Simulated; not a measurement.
**N₂ (triplet): PBE, BLYP, r2SCAN, B97M-V, PBE0, B3LYP over vertical spin and charge gaps, def2-QZVPP**

Aim: run N₂ (triplet) with these functionals over vertical spin and charge gaps, and hold them against the top wave-function level at the same points.

The runs use an electronic-structure code, Gaussian basis; def2-QZVPP, all electrons in the functionals.

The runs, in order: PBE, BLYP, r2SCAN, B97M-V, PBE0, B3LYP, at charge 0, triplet; charge 0, singlet; charge 0, quintet; charge 1, doublet; charge 1, quartet.

2 further runs of the same task are left out: 2 set aside as unsound or not needed.

## (1) What is computed

The geometry is a PBE0/def2-TZVP stationary point (not a proven minimum).

2 atoms, charge 0, spin multiplicity 3.

Atoms are counted from 1 here; the program's logs count them from 0.

Bond lengths: N1–N2 1.266 Å.

No dispersion term is added; B97M-V holds VV10 nonlocal correlation. B3LYP takes the VWN-RPA correlation.

The geometry shown and the zero of energy belong to the point charge 0, triplet. The yardstick, UCCSD(T), and other wave-function levels (R restricted, U unrestricted, valence and pair active spaces) come from earlier runs.

## (2) PBE, charge 0, triplet

The input, in.yaml:

```yaml
crystal:
  periodic: [false, false, false]
  atoms:
    - {symbol: N, position_ang: [0.000000, 0.000000, 0.000000]}
    - {symbol: N, position_ang: [0.000000, 0.000000, 1.266308]}
basis:
  gaussian: {orbitals: "def2-QZVPP.json"}
magnetization: {spin_polarized: true, initial_magnetization: 2}
hamiltonian: {xc: {name: PBE}}
output: {orbitals: {seedname: orbitals}}
```

Started as:

```
dft run in.yaml --threads 1 --pin off --events-out ev --progress --plain --max-ram 2393MiB
```

What it wrote, shortened:

```text
Functional definition: PBE
  name "PBE"
  cite "Perdew, Burke & Ernzerhof, Phys. Rev. Lett. 77, 3865 (1996) doi:10.1103/PhysRevLett.77.3865"
  parent pbe
[...]
342 factors; their error is unknown
[...]
mean field -2971.99022072 eV, -109.2186261240 hartree, gradient 2.6e-5 eV, S^2 2.004887; 9 other end points of the search recorded, 0 dependent functions left out
reference -2971.99024730 eV, -109.2186271008 hartree; 8, 6 occupied and 106, 108 virtual orbitals, 342 factors
Total energy: -2971.99024730 eV, -109.2186271008 hartree
```

It took 5.5 s on 1 thread of Arm Neoverse V2, shared host.

From the report: ⟨S²⟩ of the determinant 2.005 (pure triplet: 2.00).

## (3) PBE, charge 0, singlet

Changes to in.yaml since step 2:

```diff
@@ -7,3 +7,3 @@
   gaussian: {orbitals: "def2-QZVPP.json"}
-magnetization: {spin_polarized: true, initial_magnetization: 2}
+magnetization: {spin_polarized: true, initial_magnetization: 0}
 hamiltonian: {xc: {name: PBE}}
```

Launched as before.

What it wrote, shortened:

```text
Functional definition: PBE
  name "PBE"
  cite "Perdew, Burke & Ernzerhof, Phys. Rev. Lett. 77, 3865 (1996) doi:10.1103/PhysRevLett.77.3865"
  parent pbe
[...]
342 factors; their error is unknown
[...]
mean field -2977.19010612 eV, -109.4097183881 hartree, gradient 2.5e-6 eV, S^2 0.000000; 0 other end points of the search recorded, 0 dependent functions left out
reference -2977.19012773 eV, -109.4097191822 hartree; 7, 7 occupied and 107, 107 virtual orbitals, 342 factors
Total energy: -2977.19012773 eV, -109.4097191822 hartree
```

Wall time 0.96 s (1 thread of Arm Neoverse V2, shared host).

From the report: ⟨S²⟩ of the determinant 0.000 (pure singlet: 0.00).

From charge 0, triplet: -5.200 eV.

## (4) PBE, charge 0, quintet

Changes to in.yaml since step 3:

```diff
@@ -7,3 +7,3 @@
   gaussian: {orbitals: "def2-QZVPP.json"}
-magnetization: {spin_polarized: true, initial_magnetization: 0}
+magnetization: {spin_polarized: true, initial_magnetization: 4}
 hamiltonian: {xc: {name: PBE}}
```

Same command.

What it wrote, shortened:

```text
Functional definition: PBE
  name "PBE"
  cite "Perdew, Burke & Ernzerhof, Phys. Rev. Lett. 77, 3865 (1996) doi:10.1103/PhysRevLett.77.3865"
  parent pbe
[...]
342 factors; their error is unknown
[...]
mean field -2967.19313983 eV, -109.0423366530 hartree, gradient 2.9e-6 eV, S^2 6.010705; 5 other end points of the search recorded, 0 dependent functions left out
reference -2967.19317137 eV, -109.0423378120 hartree; 9, 5 occupied and 105, 109 virtual orbitals, 342 factors
Total energy: -2967.19317137 eV, -109.0423378120 hartree
```

It took 4.2 s on 1 thread of Arm Neoverse V2, shared host.

From the report: ⟨S²⟩ of the determinant 6.011 (pure quintet: 6.00).

From charge 0, triplet: +4.797 eV.

## (5) PBE, charge 1, doublet

Changes to in.yaml since step 4:

```diff
@@ -7,3 +7,4 @@
   gaussian: {orbitals: "def2-QZVPP.json"}
-magnetization: {spin_polarized: true, initial_magnetization: 4}
+total_charge: 1
+magnetization: {spin_polarized: true, initial_magnetization: 1}
 hamiltonian: {xc: {name: PBE}}
```

Launched as before.

What it wrote, shortened:

```text
Functional definition: PBE
  name "PBE"
  cite "Perdew, Burke & Ernzerhof, Phys. Rev. Lett. 77, 3865 (1996) doi:10.1103/PhysRevLett.77.3865"
  parent pbe
[...]
342 factors; their error is unknown
[...]
mean field -2962.09148271 eV, -108.8548542118 hartree, gradient 5.3e-6 eV, S^2 0.753533; 4 other end points of the search recorded, 0 dependent functions left out
reference -2962.09150403 eV, -108.8548549953 hartree; 7, 6 occupied and 107, 108 virtual orbitals, 342 factors
Total energy: -2962.09150403 eV, -108.8548549953 hartree
```

It took 2.2 s on 1 thread of Arm Neoverse V2, shared host.

From the report: ⟨S²⟩ of the determinant 0.754 (pure doublet: 0.75).

From charge 0, triplet: +9.899 eV.

## (6) PBE, charge 1, quartet

Changes to in.yaml since step 5:

```diff
@@ -8,3 +8,3 @@
 total_charge: 1
-magnetization: {spin_polarized: true, initial_magnetization: 1}
+magnetization: {spin_polarized: true, initial_magnetization: 3}
 hamiltonian: {xc: {name: PBE}}
```

Same command.

What it wrote, shortened:

```text
Functional definition: PBE
  name "PBE"
  cite "Perdew, Burke & Ernzerhof, Phys. Rev. Lett. 77, 3865 (1996) doi:10.1103/PhysRevLett.77.3865"
  parent pbe
[...]
342 factors; their error is unknown
[...]
mean field -2957.55867589 eV, -108.6882766338 hartree, gradient 8.1e-6 eV, S^2 3.753712; 8 other end points of the search recorded, 0 dependent functions left out
reference -2957.55870080 eV, -108.6882775492 hartree; 8, 5 occupied and 106, 109 virtual orbitals, 342 factors
Total energy: -2957.55870080 eV, -108.6882775492 hartree
```

It took 6 s on 1 thread of Arm Neoverse V2, shared host.

From the report: ⟨S²⟩ of the determinant 3.754 (pure quartet: 3.75).

From charge 0, triplet: +14.432 eV.

## (7) BLYP, charge 0, triplet

The input, in.yaml:

```yaml
crystal:
  periodic: [false, false, false]
  atoms:
    - {symbol: N, position_ang: [0.000000, 0.000000, 0.000000]}
    - {symbol: N, position_ang: [0.000000, 0.000000, 1.266308]}
basis:
  gaussian: {orbitals: "def2-QZVPP.json"}
magnetization: {spin_polarized: true, initial_magnetization: 2}
hamiltonian: {xc: {name: BLYP}}
```

The command is unchanged.

What it wrote, shortened:

```text
Functional definition: BLYP
  name "BLYP"
  cite "Becke, Phys. Rev. A 38, 3098 (1988) doi:10.1103/PhysRevA.38.3098"
  cite "Lee, Yang & Parr, Phys. Rev. B 37, 785 (1988) doi:10.1103/PhysRevB.37.785"
[...]
342 factors; their error is unknown
[...]
mean field -2975.00651826 eV, -109.3294730142 hartree, gradient 6.7e-6 eV, S^2 2.004376; 10 other end points of the search recorded, 0 dependent functions left out
reference -2975.00674963 eV, -109.3294815169 hartree; 8, 6 occupied and 106, 108 virtual orbitals, 342 factors
Total energy: -2975.00674963 eV, -109.3294815169 hartree
```

Wall time 5.5 s (1 thread of Arm Neoverse V2, shared host).

From the report: ⟨S²⟩ of the determinant 2.004 (pure triplet: 2.00).

## (8) BLYP, charge 0, singlet

Changes to in.yaml since step 7:

```diff
@@ -7,3 +7,3 @@
   gaussian: {orbitals: "def2-QZVPP.json"}
-magnetization: {spin_polarized: true, initial_magnetization: 2}
+magnetization: {spin_polarized: true, initial_magnetization: 0}
 hamiltonian: {xc: {name: BLYP}}
```

Launched as before.

What it wrote, shortened:

```text
Functional definition: BLYP
  name "BLYP"
  cite "Becke, Phys. Rev. A 38, 3098 (1988) doi:10.1103/PhysRevA.38.3098"
  cite "Lee, Yang & Parr, Phys. Rev. B 37, 785 (1988) doi:10.1103/PhysRevB.37.785"
[...]
342 factors; their error is unknown
[...]
mean field -2980.20191137 eV, -109.5204001894 hartree, gradient 4.0e-7 eV, S^2 0.000000; 0 other end points of the search recorded, 0 dependent functions left out
reference -2980.20211410 eV, -109.5204076397 hartree; 7, 7 occupied and 107, 107 virtual orbitals, 342 factors
Total energy: -2980.20211410 eV, -109.5204076397 hartree
```

Wall time 1 s (1 thread of Arm Neoverse V2, shared host).

From the report: ⟨S²⟩ of the determinant 0.000 (pure singlet: 0.00).

From charge 0, triplet: -5.195 eV.

## (9) BLYP, charge 0, quintet

Changes to in.yaml since step 8:

```diff
@@ -7,3 +7,3 @@
   gaussian: {orbitals: "def2-QZVPP.json"}
-magnetization: {spin_polarized: true, initial_magnetization: 0}
+magnetization: {spin_polarized: true, initial_magnetization: 4}
 hamiltonian: {xc: {name: BLYP}}
```

Launched as before.

What it wrote, shortened:

```text
Functional definition: BLYP
  name "BLYP"
  cite "Becke, Phys. Rev. A 38, 3098 (1988) doi:10.1103/PhysRevA.38.3098"
  cite "Lee, Yang & Parr, Phys. Rev. B 37, 785 (1988) doi:10.1103/PhysRevB.37.785"
[...]
342 factors; their error is unknown
[...]
mean field -2970.10665524 eV, -109.1494063695 hartree, gradient 3.2e-6 eV, S^2 6.009477; 5 other end points of the search recorded, 0 dependent functions left out
reference -2970.10690305 eV, -109.1494154764 hartree; 9, 5 occupied and 105, 109 virtual orbitals, 342 factors
Total energy: -2970.10690305 eV, -109.1494154764 hartree
```

It took 4.5 s on 1 thread of Arm Neoverse V2, shared host.

From the report: ⟨S²⟩ of the determinant 6.009 (pure quintet: 6.00).

From charge 0, triplet: +4.900 eV.

## (10) BLYP, charge 1, doublet

Changes to in.yaml since step 9:

```diff
@@ -7,3 +7,4 @@
   gaussian: {orbitals: "def2-QZVPP.json"}
-magnetization: {spin_polarized: true, initial_magnetization: 4}
+total_charge: 1
+magnetization: {spin_polarized: true, initial_magnetization: 1}
 hamiltonian: {xc: {name: BLYP}}
```

Launched as before.

What it wrote, shortened:

```text
Functional definition: BLYP
  name "BLYP"
  cite "Becke, Phys. Rev. A 38, 3098 (1988) doi:10.1103/PhysRevA.38.3098"
  cite "Lee, Yang & Parr, Phys. Rev. B 37, 785 (1988) doi:10.1103/PhysRevB.37.785"
[...]
342 factors; their error is unknown
[...]
mean field -2965.14815879 eV, -108.9671849860 hartree, gradient 9.8e-7 eV, S^2 0.753388; 4 other end points of the search recorded, 0 dependent functions left out
reference -2965.14834392 eV, -108.9671917893 hartree; 7, 6 occupied and 107, 108 virtual orbitals, 342 factors
Total energy: -2965.14834392 eV, -108.9671917893 hartree
```

It took 3.5 s on 1 thread of Arm Neoverse V2, shared host.

From the report: ⟨S²⟩ of the determinant 0.753 (pure doublet: 0.75).

From charge 0, triplet: +9.858 eV.

## (11) BLYP, charge 1, quartet

Changes to in.yaml since step 10:

```diff
@@ -8,3 +8,3 @@
 total_charge: 1
-magnetization: {spin_polarized: true, initial_magnetization: 1}
+magnetization: {spin_polarized: true, initial_magnetization: 3}
 hamiltonian: {xc: {name: BLYP}}
```

The command is unchanged.

What it wrote, shortened:

```text
Functional definition: BLYP
  name "BLYP"
  cite "Becke, Phys. Rev. A 38, 3098 (1988) doi:10.1103/PhysRevA.38.3098"
  cite "Lee, Yang & Parr, Phys. Rev. B 37, 785 (1988) doi:10.1103/PhysRevB.37.785"
[...]
342 factors; their error is unknown
[...]
mean field -2960.60564472 eV, -108.8002506729 hartree, gradient 1.0e-5 eV, S^2 3.753582; 10 other end points of the search recorded, 0 dependent functions left out
reference -2960.60584357 eV, -108.8002579806 hartree; 8, 5 occupied and 106, 109 virtual orbitals, 342 factors
Total energy: -2960.60584357 eV, -108.8002579806 hartree
```

It took 7.5 s on 1 thread of Arm Neoverse V2, shared host.

From the report: ⟨S²⟩ of the determinant 3.754 (pure quartet: 3.75).

From charge 0, triplet: +14.401 eV.

## (12) r2SCAN, charge 0, triplet

The input, in.yaml:

```yaml
crystal:
  periodic: [false, false, false]
  atoms:
    - {symbol: N, position_ang: [0.000000, 0.000000, 0.000000]}
    - {symbol: N, position_ang: [0.000000, 0.000000, 1.266308]}
basis:
  gaussian: {orbitals: "def2-QZVPP.json"}
magnetization: {spin_polarized: true, initial_magnetization: 2}
hamiltonian: {xc: {name: r2SCAN}}
```

Same command.

What it wrote, shortened:

```text
Functional definition: r2SCAN
  name "r2SCAN"
  cite "Furness, Kaplan, Ning, Perdew & Sun, J. Phys. Chem. Lett. 11, 8208 (2020) doi:10.1021/acs.jpclett.0c02405"
  cite "Furness, Kaplan, Ning, Perdew & Sun, J. Phys. Chem. Lett. 11, 9248 (2020) doi:10.1021/acs.jpclett.0c03077"
  parent r2scan
[...]
342 factors; their error is unknown
[...]
mean field -2973.81876269 eV, -109.2858238022 hartree, gradient 3.1e-5 eV, S^2 2.009298; 3 other end points of the search recorded, 0 dependent functions left out
reference -2973.81877115 eV, -109.2858241130 hartree; 8, 6 occupied and 106, 108 virtual orbitals, 342 factors
Total energy: -2973.81877115 eV, -109.2858241130 hartree
```

It took 6.5 s on 1 thread of Arm Neoverse V2, shared host.

From the report: ⟨S²⟩ of the determinant 2.009 (pure triplet: 2.00).

## (13) r2SCAN, charge 0, singlet

Changes to in.yaml since step 12:

```diff
@@ -7,3 +7,3 @@
   gaussian: {orbitals: "def2-QZVPP.json"}
-magnetization: {spin_polarized: true, initial_magnetization: 2}
+magnetization: {spin_polarized: true, initial_magnetization: 0}
 hamiltonian: {xc: {name: r2SCAN}}
```

Same command.

What it wrote, shortened:

```text
Functional definition: r2SCAN
  name "r2SCAN"
  cite "Furness, Kaplan, Ning, Perdew & Sun, J. Phys. Chem. Lett. 11, 8208 (2020) doi:10.1021/acs.jpclett.0c02405"
  cite "Furness, Kaplan, Ning, Perdew & Sun, J. Phys. Chem. Lett. 11, 9248 (2020) doi:10.1021/acs.jpclett.0c03077"
  parent r2scan
[...]
342 factors; their error is unknown
[...]
mean field -2978.57363713 eV, -109.4605622148 hartree, gradient 7.9e-6 eV, S^2 0.000000; 0 other end points of the search recorded, 0 dependent functions left out
reference -2978.57364486 eV, -109.4605624989 hartree; 7, 7 occupied and 107, 107 virtual orbitals, 342 factors
Total energy: -2978.57364486 eV, -109.4605624989 hartree
```

It took 2 s on 1 thread of Arm Neoverse V2, shared host.

From the report: ⟨S²⟩ of the determinant 0.000 (pure singlet: 0.00).

From charge 0, triplet: -4.755 eV.

## (14) r2SCAN, charge 0, quintet

Changes to in.yaml since step 13:

```diff
@@ -7,3 +7,3 @@
   gaussian: {orbitals: "def2-QZVPP.json"}
-magnetization: {spin_polarized: true, initial_magnetization: 0}
+magnetization: {spin_polarized: true, initial_magnetization: 4}
 hamiltonian: {xc: {name: r2SCAN}}
```

The command is unchanged.

What it wrote, shortened:

```text
Functional definition: r2SCAN
  name "r2SCAN"
  cite "Furness, Kaplan, Ning, Perdew & Sun, J. Phys. Chem. Lett. 11, 8208 (2020) doi:10.1021/acs.jpclett.0c02405"
  cite "Furness, Kaplan, Ning, Perdew & Sun, J. Phys. Chem. Lett. 11, 9248 (2020) doi:10.1021/acs.jpclett.0c03077"
  parent r2scan
[...]
342 factors; their error is unknown
[...]
mean field -2969.38363103 eV, -109.1228357198 hartree, gradient 1.7e-5 eV, S^2 6.020663; 4 other end points of the search recorded, 0 dependent functions left out
reference -2969.38364031 eV, -109.1228360610 hartree; 9, 5 occupied and 105, 109 virtual orbitals, 342 factors
Total energy: -2969.38364031 eV, -109.1228360610 hartree
```

It took 8.5 s on 1 thread of Arm Neoverse V2, shared host.

From the report: ⟨S²⟩ of the determinant 6.021 (pure quintet: 6.00).

From charge 0, triplet: +4.435 eV.

## (15) r2SCAN, charge 1, doublet

Changes to in.yaml since step 14:

```diff
@@ -7,3 +7,4 @@
   gaussian: {orbitals: "def2-QZVPP.json"}
-magnetization: {spin_polarized: true, initial_magnetization: 4}
+total_charge: 1
+magnetization: {spin_polarized: true, initial_magnetization: 1}
 hamiltonian: {xc: {name: r2SCAN}}
```

Launched as before.

What it wrote, shortened:

```text
Functional definition: r2SCAN
  name "r2SCAN"
  cite "Furness, Kaplan, Ning, Perdew & Sun, J. Phys. Chem. Lett. 11, 8208 (2020) doi:10.1021/acs.jpclett.0c02405"
  cite "Furness, Kaplan, Ning, Perdew & Sun, J. Phys. Chem. Lett. 11, 9248 (2020) doi:10.1021/acs.jpclett.0c03077"
  parent r2scan
[...]
342 factors; their error is unknown
[...]
mean field -2963.33577690 eV, -108.9005811801 hartree, gradient 2.5e-6 eV, S^2 0.766053; 10 other end points of the search recorded, 0 dependent functions left out
reference -2963.33578365 eV, -108.9005814280 hartree; 7, 6 occupied and 107, 108 virtual orbitals, 342 factors
Total energy: -2963.33578365 eV, -108.9005814280 hartree
```

Run time: 18 s. Hardware: 1 thread of Arm Neoverse V2, shared host.

From the report: ⟨S²⟩ of the determinant 0.766 (pure doublet: 0.75).

From charge 0, triplet: +10.483 eV.

## (16) r2SCAN, charge 1, quartet

Changes to in.yaml since step 15:

```diff
@@ -8,3 +8,3 @@
 total_charge: 1
-magnetization: {spin_polarized: true, initial_magnetization: 1}
+magnetization: {spin_polarized: true, initial_magnetization: 3}
 hamiltonian: {xc: {name: r2SCAN}}
```

The command is unchanged.

What it wrote, shortened:

```text
Functional definition: r2SCAN
  name "r2SCAN"
  cite "Furness, Kaplan, Ning, Perdew & Sun, J. Phys. Chem. Lett. 11, 8208 (2020) doi:10.1021/acs.jpclett.0c02405"
  cite "Furness, Kaplan, Ning, Perdew & Sun, J. Phys. Chem. Lett. 11, 9248 (2020) doi:10.1021/acs.jpclett.0c03077"
  parent r2scan
[...]
342 factors; their error is unknown
[...]
mean field -2959.32165474 eV, -108.7530649113 hartree, gradient 1.5e-5 eV, S^2 3.757090; 8 other end points of the search recorded, 0 dependent functions left out
reference -2959.32166216 eV, -108.7530651841 hartree; 8, 5 occupied and 106, 109 virtual orbitals, 342 factors
Total energy: -2959.32166216 eV, -108.7530651841 hartree
```

Run time: 13 s. Hardware: 1 thread of Arm Neoverse V2, shared host.

From the report: ⟨S²⟩ of the determinant 3.757 (pure quartet: 3.75).

From charge 0, triplet: +14.497 eV.

## (17) B97M-V, charge 0, triplet

The input, in.yaml:

```yaml
crystal:
  periodic: [false, false, false]
  atoms:
    - {symbol: N, position_ang: [0.000000, 0.000000, 0.000000]}
    - {symbol: N, position_ang: [0.000000, 0.000000, 1.266308]}
basis:
  gaussian: {orbitals: "def2-QZVPP.json"}
magnetization: {spin_polarized: true, initial_magnetization: 2}
hamiltonian: {xc: {name: B97M-V}}
```

Launched as before.

What it wrote, shortened:

```text
Functional definition: B97M-V
  name "B97M-V"
  cite "Mardirossian & Head-Gordon, J. Chem. Phys. 142, 074111 (2015) doi:10.1063/1.4907719"
  cite "Becke, J. Chem. Phys. 107, 8554 (1997) doi:10.1063/1.475007"
  cite "Vydrov & Van Voorhis, J. Chem. Phys. 133, 244103 (2010) doi:10.1063/1.3521275"
  # Of w^i u^j: cxij and so on, Table III.
[...]
  gx(w, u) = cx00 + cx01*u + cx02*u^2 + (cx10 + cx11*u)*w
[...]
  gos(w, u) = cos00 + cos01*u + cos03*u^3 + cos10*w + cos32*w^3*u^2
[...]
      + integral(e_c_pw_mod_opposite_spin*gos(b97_w_opposite, b97_u_opposite)) + vv10(b, c)
342 factors; their error is unknown
[...]
mean field -2974.70016437 eV, -109.3182147166 hartree, gradient 4.6e-6 eV, S^2 2.008116; 5 other end points of the search recorded, 0 dependent functions left out
reference -2974.70020206 eV, -109.3182161015 hartree; 8, 6 occupied and 106, 108 virtual orbitals, 342 factors
Total energy: -2974.70020206 eV, -109.3182161015 hartree
```

Run time: 12 s. Hardware: 1 thread of Arm Neoverse V2, shared host.

From the report: ⟨S²⟩ of the determinant 2.008 (pure triplet: 2.00).

## (18) B97M-V, charge 0, singlet

Changes to in.yaml since step 17:

```diff
@@ -7,3 +7,3 @@
   gaussian: {orbitals: "def2-QZVPP.json"}
-magnetization: {spin_polarized: true, initial_magnetization: 2}
+magnetization: {spin_polarized: true, initial_magnetization: 0}
 hamiltonian: {xc: {name: B97M-V}}
```

Same command.

What it wrote, shortened:

```text
Functional definition: B97M-V
  name "B97M-V"
  cite "Mardirossian & Head-Gordon, J. Chem. Phys. 142, 074111 (2015) doi:10.1063/1.4907719"
  cite "Becke, J. Chem. Phys. 107, 8554 (1997) doi:10.1063/1.475007"
  cite "Vydrov & Van Voorhis, J. Chem. Phys. 133, 244103 (2010) doi:10.1063/1.3521275"
  # Of w^i u^j: cxij and so on, Table III.
[...]
  gx(w, u) = cx00 + cx01*u + cx02*u^2 + (cx10 + cx11*u)*w
[...]
  gos(w, u) = cos00 + cos01*u + cos03*u^3 + cos10*w + cos32*w^3*u^2
[...]
      + integral(e_c_pw_mod_opposite_spin*gos(b97_w_opposite, b97_u_opposite)) + vv10(b, c)
342 factors; their error is unknown
[...]
mean field -2979.60141502 eV, -109.4983323556 hartree, gradient 6.6e-6 eV, S^2 0.000000; 0 other end points of the search recorded, 0 dependent functions left out
reference -2979.60144982 eV, -109.4983336345 hartree; 7, 7 occupied and 107, 107 virtual orbitals, 342 factors
Total energy: -2979.60144982 eV, -109.4983336345 hartree
```

Wall time 2.5 s (1 thread of Arm Neoverse V2, shared host).

From the report: ⟨S²⟩ of the determinant 0.000 (pure singlet: 0.00).

From charge 0, triplet: -4.901 eV.

## (19) B97M-V, charge 0, quintet

Changes to in.yaml since step 18:

```diff
@@ -7,3 +7,3 @@
   gaussian: {orbitals: "def2-QZVPP.json"}
-magnetization: {spin_polarized: true, initial_magnetization: 0}
+magnetization: {spin_polarized: true, initial_magnetization: 4}
 hamiltonian: {xc: {name: B97M-V}}
```

The command is unchanged.

What it wrote, shortened:

```text
Functional definition: B97M-V
  name "B97M-V"
  cite "Mardirossian & Head-Gordon, J. Chem. Phys. 142, 074111 (2015) doi:10.1063/1.4907719"
  cite "Becke, J. Chem. Phys. 107, 8554 (1997) doi:10.1063/1.475007"
  cite "Vydrov & Van Voorhis, J. Chem. Phys. 133, 244103 (2010) doi:10.1063/1.3521275"
  # Of w^i u^j: cxij and so on, Table III.
[...]
  gx(w, u) = cx00 + cx01*u + cx02*u^2 + (cx10 + cx11*u)*w
[...]
  gos(w, u) = cos00 + cos01*u + cos03*u^3 + cos10*w + cos32*w^3*u^2
[...]
      + integral(e_c_pw_mod_opposite_spin*gos(b97_w_opposite, b97_u_opposite)) + vv10(b, c)
342 factors; their error is unknown
[...]
mean field -2970.30166815 eV, -109.1565729619 hartree, gradient 2.0e-6 eV, S^2 6.019330; 4 other end points of the search recorded, 0 dependent functions left out
reference -2970.30170914 eV, -109.1565744681 hartree; 9, 5 occupied and 105, 109 virtual orbitals, 342 factors
Total energy: -2970.30170914 eV, -109.1565744681 hartree
```

Wall time 11 s (1 thread of Arm Neoverse V2, shared host).

From the report: ⟨S²⟩ of the determinant 6.019 (pure quintet: 6.00).

From charge 0, triplet: +4.398 eV.

(Part 1 of 2 ends here.)
